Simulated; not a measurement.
Question: CoSi₂ (fluorite or antifluorite type, space group No. 225) is relaxed with plane-wave PAW PBE. What lattice parameters of the conventional cell result?

Answer: a = 5.360 Å.

Question: Is it a metal or does it have a gap at this level?

Answer: No gap at this level.

Measured, for comparison: a (Å) 5.365 [room temperature; as given in Ganesh Hegde, R. Chris Bowen, Applied Physics Letters (2014), arXiv:1405.1317] against 5.360. The calculation is for a static lattice.

Space group Fm-3m (fluorite or antifluorite type). Symmetry was held in the PBE relaxation; phonons on a q-mesh show no instability. No spin polarisation was allowed.

Potentials: the later of the program's two PAW sets.
